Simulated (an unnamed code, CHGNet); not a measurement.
**Cohesive energy of antiferromagnetic bcc Cr: levels of theory against measurement**

Reference value: 4.15 eV/atom (measured, finite-temperature (and zero-point) corrections as in the cited sets; as tabulated in Jana et al. (2018), arXiv:1807.00350).

```csv
level (code),value (eV/atom),cell (Å³/atom),error (eV/atom)
CHGNet-r²SCAN (CHGNet),3.57,11.56,-0.58
PBE (unnamed code),4.12,11.77,-0.03
r²SCAN (unnamed code),3.49,12.98,-0.66
HSE06 (unnamed code),2.79,14.27,-1.36
```

Leaving aside CHGNet-r²SCAN, which can be fitted to such values or carry a doubt: Closest of these to the reference: PBE (-0.03 eV/atom). Farthest off: HSE06 (-1.36 eV/atom). Of these only PBE lands within 0.5 eV/atom.

Spin-polarised runs: PBE (opposed moments), r²SCAN (opposed moments), HSE06 (opposed moments). CHGNet-r²SCAN: free atoms can lie outside what these potentials were trained on. PBE, r²SCAN, HSE06: the commensurate order stands in for chromium's spin-density wave. HSE06: the cell is over a tenth larger than the published one, and its site moments are about 2.9 μB, against 0.9 μB under PBE. PBE, r²SCAN, HSE06: the free atom is in its septet state (6 μB). Each level is taken at its own relaxed cell. Cutoffs and k meshes differ between the levels. The unnamed code's density-functional and Hartree–Fock values are scalar-relativistic unless marked +SOC, with PAW data made under PBE.

Machine-learned potentials (CHGNet-r²SCAN) are trained on DFT data, which may include these solids.

Differences are worked out from the printed values.

The unnamed code is a first-principles code.
